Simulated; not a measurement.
## Computed properties of Mg

Mg:
```cif
data_Mg2
_chemical_formula_sum 'Mg2'
_space_group_name_H-M_alt 'P 1'
_space_group_IT_number 1
_cell_length_a 3.14662
_cell_length_b 3.14662
_cell_length_c 5.03801
_cell_angle_alpha 90.000
_cell_angle_beta 90.000
_cell_angle_gamma 120.000
loop_
_space_group_symop_operation_xyz
  'x, y, z'
loop_
_atom_site_label
_atom_site_type_symbol
_atom_site_fract_x
_atom_site_fract_y
_atom_site_fract_z
_atom_site_occupancy
Mg1 Mg 0.33333 0.66667 0.25000 1
Mg2 Mg 0.66667 0.33333 0.75000 1
```

Space group P6_3/mmc (No. 194), hcp (Mg type); conventional cell a = b = 3.1466 Å, c = 5.0380 Å, α = β = 90.00°, γ = 120.00°.

Method: the unnamed program at the LDA level (PAW). The cell and atoms are relaxed at this level. Other levels are named where they apply.

**Cell and energy**

* **Volume per atom**: 21.60 Å³
* **Density**: 1.87 g/cm³

**Electronic structure**

* **Electronic character**: metallic (no gap)
* **Density of states at the Fermi level**: 0.40 states/eV per atom (mean over ±0.08 eV)

Measured values beside these (the calculation is for a static lattice, so differences also hold thermal and zero-point effects unless the basis says static lattice):

| quantity | measured | LDA | basis and source |
|---|---|---|---|
| V (Å³/atom) | 22.65 | 21.60 | static lattice; 0 K; as given in K. Lejaeghere, V. Van Speybroeck, G. Van Oost et al., Critical reviews in solid state and materials sciences (2013), arXiv:1204.2733 |

The LDA relaxation kept the symmetry of its start. Axis ratios of metals converge slowly with the k-mesh, so a and c are less sure than the volume.

Potentials: the earlier of the program's two PAW sets. The files were generated under PBE; for other functionals the program regenerates the frozen cores, and for LDA and PBEsol the local potential too.
